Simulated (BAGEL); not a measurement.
**C4H4 (1-buten-3-yne): HF/6-31G(d) (density fitting with cc-pvqz-jkfit, spherical functions)**

Aim: the vertical ionisation energy of C4H4 (1-buten-3-yne) at HF/6-31G* (density fitting with cc-pvqz-jkfit, spherical functions), from 2 runs. 

The calculation is run with BAGEL 1.2.2.

1 further run of the same task is left out (set aside as unsound or not needed).

**Experimental background.**

NIST CCCBDB quotes, for the gas: dipole moment 0.22 D.

The results are compared with them further down.

## 1. The structure to begin with

C4H4: 8 atoms, total charge 0, spin state singlet. SMILES: `C#CC=C`. The coordinates come from a PBE0-D4/def2-TZVP relaxation.

Bond lengths: C1–C2 1.203 Å, C2–C3 1.418 Å, C3–C4 1.332 Å, C1–H5 1.064 Å, C3–H6 1.087 Å, C4–H7 1.083 Å, C4–H8 1.083 Å. Angles: C1–C2–C3 178.4°, C2–C3–C4 124.2°, C2–C1–H5 179.5°, C2–C3–H6 116.0°, C4–C3–H6 119.8°, C3–C4–H7 120.7°, C3–C4–H8 121.4°, H7–C4–H8 117.8°.

## 2. The energy at HF/6-31G(d) (density fitting with cc-pvqz-jkfit, spherical functions)

The input, job.json:

```json
{ "bagel": [

{
  "title": "molecule",
  "basis": "6-31gs.json",
  "df_basis": "cc-pvqz-jkfit",
  "angstrom": true,
  "geometry": [
    { "atom": "C", "xyz": [   -1.091410,    1.580200,   -0.894340 ] },
    { "atom": "C", "xyz": [   -0.344360,    0.836000,   -0.315100 ] },
    { "atom": "C", "xyz": [    0.557310,   -0.009980,    0.378930 ] },
    { "atom": "C", "xyz": [    0.447630,   -1.336260,    0.433930 ] },
    { "atom": "H", "xyz": [   -1.757270,    2.231190,   -1.409380 ] },
    { "atom": "H", "xyz": [    1.379720,    0.485740,    0.888310 ] },
    { "atom": "H", "xyz": [    1.169620,   -1.929270,    0.981270 ] },
    { "atom": "H", "xyz": [   -0.361240,   -1.857610,   -0.063610 ] }
  ]
},
{
  "title": "hf"
},
{
  "title": "print",
  "file": "orbitals.molden",
  "orbitals": true
}

]}
```

The basis set 6-31G* is read from a file made from the Basis Set Exchange's data (not shown).

On the command line:

```sh
BAGEL_NUM_THREADS=1 BAGEL job.json > job.out
```

Output:

```text
* using 1 threads per process

  ===============================================================
  ===============================================================

  *** Geometry ***

  { "atom" : "C", "xyz" : [     -2.062466,      2.986145,     -1.690058 ] },
  { "atom" : "C", "xyz" : [     -0.650746,      1.579811,     -0.595453 ] },
  { "atom" : "C", "xyz" : [      1.053163,     -0.018859,      0.716074 ] },
  { "atom" : "C", "xyz" : [      0.845898,     -2.525165,      0.820009 ] },
  { "atom" : "H", "xyz" : [     -3.320759,      4.216338,     -2.663342 ] },
  { "atom" : "H", "xyz" : [      2.607293,      0.917916,      1.678663 ] },
  { "atom" : "H", "xyz" : [      2.210261,     -3.645792,      1.854332 ] },
  { "atom" : "H", "xyz" : [     -0.682645,     -3.510374,     -0.120205 ] },

  Number of auxiliary basis functions:      628

  Since a DF basis is specified, we compute 2- and 3-index integrals:
    o Being stored without compression. Storage requirement is 0.021 GB

  Number of basis functions:       64
  Number of electrons      :       28

    * METHOD: MOLECULE                             0.37

  *** RHF ***

  === Nuclear Repulsion ===
    90.4501757952

      * DIIS with orbital gradients will be used.

  === RHF iteration (6-31gs.json) ===
      0       -153.61744345          0.01640524           0.04
      1       -153.69904152          0.00472710           0.04
      2       -153.70542420          0.00141161           0.04
      3       -153.70605643          0.00036466           0.04
      4       -153.70609471          0.00010369           0.04
      5       -153.70609871          0.00002912           0.04
      6       -153.70609924          0.00001846           0.04
      7       -153.70609950          0.00000767           0.04
      8       -153.70609960          0.00000292           0.04
      9       -153.70609961          0.00000120           0.04
     10       -153.70609961          0.00000038           0.04
     11       -153.70609961          0.00000018           0.04
     12       -153.70609961          0.00000008           0.04
     13       -153.70609961          0.00000003           0.04
     14       -153.70609961          0.00000001           0.04
     15       -153.70609961          0.00000000           0.04
    * SCF iteration converged.

    * Permanent dipole moment:
           (   -0.071532,     0.148429,    -0.063018) a.u.

    * METHOD: HF                                   0.78

    * METHOD: PRINT                                0.01

  ===============================================================
```

It took 1.3 s on 1 thread of Arm Neoverse V1, shared host; peak memory 0.098 GiB.

## 3. The doublet cation, same level

The input, input.json:

```json
{ "bagel" : [

{
  "title" : "molecule",
  "basis" : "6-31gs.json",
  "df_basis" : "cc-pvqz-jkfit",
  "angstrom" : "true",
  "geometry" : [
    { "atom" : "C", "xyz" : [   -1.091410,    1.580200,   -0.894340 ] },
    { "atom" : "C", "xyz" : [   -0.344360,    0.836000,   -0.315100 ] },
    { "atom" : "C", "xyz" : [    0.557310,   -0.009980,    0.378930 ] },
    { "atom" : "C", "xyz" : [    0.447630,   -1.336260,    0.433930 ] },
    { "atom" : "H", "xyz" : [   -1.757270,    2.231190,   -1.409380 ] },
    { "atom" : "H", "xyz" : [    1.379720,    0.485740,    0.888310 ] },
    { "atom" : "H", "xyz" : [    1.169620,   -1.929270,    0.981270 ] },
    { "atom" : "H", "xyz" : [   -0.361240,   -1.857610,   -0.063610 ] }
  ]
},
{
  "title" : "uhf",
  "charge" : 1,
  "nopen" : 1
},
{
  "title" : "print",
  "file" : "orbitals.molden",
  "orbitals" : "true"
}

]}
```

The basis set 6-31G* is read from a file made from the Basis Set Exchange's data (not shown).

On the command line:

```sh
BAGEL_NUM_THREADS=1 BAGEL input.json > input.out
```

Output:

```text
* using 1 threads per process

  ===============================================================
  ===============================================================

  *** Geometry ***

  { "atom" : "C", "xyz" : [     -2.062466,      2.986145,     -1.690058 ] },
  { "atom" : "C", "xyz" : [     -0.650746,      1.579811,     -0.595453 ] },
  { "atom" : "C", "xyz" : [      1.053163,     -0.018859,      0.716074 ] },
  { "atom" : "C", "xyz" : [      0.845898,     -2.525165,      0.820009 ] },
  { "atom" : "H", "xyz" : [     -3.320759,      4.216338,     -2.663342 ] },
  { "atom" : "H", "xyz" : [      2.607293,      0.917916,      1.678663 ] },
  { "atom" : "H", "xyz" : [      2.210261,     -3.645792,      1.854332 ] },
  { "atom" : "H", "xyz" : [     -0.682645,     -3.510374,     -0.120205 ] },

  Number of auxiliary basis functions:      628

  Since a DF basis is specified, we compute 2- and 3-index integrals:
    o Being stored without compression. Storage requirement is 0.021 GB

  Number of basis functions:       64
  Number of electrons      :       28

    * METHOD: MOLECULE                             0.36

  *** Open-shell HF ***

  === Nuclear Repulsion ===
    90.4501757952

      * DIIS with orbital gradients will be used.

  === UHF iteration (6-31gs.json) ===
      0       -153.32889041          0.02771670           0.08
      1       -153.40018192          0.00775182           0.08
      2       -153.40740988          0.00289505           0.08
      3       -153.40910305          0.00133999           0.08
      4       -153.40997020          0.00041421           0.08
      5       -153.41022489          0.00030429           0.08
      6       -153.41063861          0.00025794           0.08
      7       -153.41090817          0.00016484           0.08
      8       -153.41108439          0.00004256           0.08
      9       -153.41111615          0.00003076           0.08
     10       -153.41114114          0.00002441           0.08
     11       -153.41116439          0.00002226           0.08
     12       -153.41118525          0.00002150           0.08
     13       -153.41119515          0.00002098           0.08
     14       -153.41120130          0.00001974           0.08
     15       -153.41120550          0.00001617           0.08
     16       -153.41121670          0.00001448           0.08
     17       -153.41121961          0.00001103           0.08
     18       -153.41122383          0.00000714           0.08
     19       -153.41122865          0.00000452           0.08
     20       -153.41123018          0.00000215           0.08
     21       -153.41123031          0.00000116           0.09
     22       -153.41123031          0.00000082           0.08
     23       -153.41123031          0.00000031           0.08
     24       -153.41123031          0.00000010           0.09
     25       -153.41123031          0.00000005           0.08
     26       -153.41123031          0.00000002           0.09
     27       -153.41123031          0.00000002           0.08
     28       -153.41123031          0.00000002           0.08
     29       -153.41123031          0.00000002           0.08
     30       -153.41123031          0.00000001           0.08
     31       -153.41123031          0.00000001           0.08
    * SCF iteration converged.

    * S^2 (UHF) is 0.8945

    * Permanent dipole moment:
           (    0.077441,     0.140813,     0.038770) a.u.

    * METHOD: UHF                                  2.76

    * METHOD: PRINT                                0.01

  ===============================================================
```

It took 3.3 s on 1 thread of Arm Neoverse V1, shared host; peak memory 0.098 GiB.

## 4. Results

At HF/6-31G* (density fitting with cc-pvqz-jkfit, spherical functions):

| quantity | value |
| --- | --- |
| singlet C4H4: total energy | -153.70610 Eh |
| singlet C4H4: dipole moment | 0.45 D |
| singlet C4H4: HOMO energy | -9.18 eV |
| singlet C4H4: LUMO energy | 3.43 eV |
| singlet C4H4: HOMO–LUMO gap | 12.61 eV |
| doublet cation: total energy | -153.41123 Eh |
| doublet cation: ⟨S²⟩ | 0.894 |
| vertical ionisation energy (to the doublet cation) | 8.024 eV |

**Reading.** The vertical ionisation energy comes to 8.02 eV (185 kcal/mol). The negative HOMO energy of the first species, 9.18 eV, lies 1.16 eV above that difference. At HF/6-31G*: Experiment gives 0.22 D for the dipole moment (NIST CCCBDB), so the computed value is 0.23 D (104 %) too high. ⟨S²⟩ (doublet cation) is 0.89 where a pure doublet has 0.75: the reference is spin-contaminated.
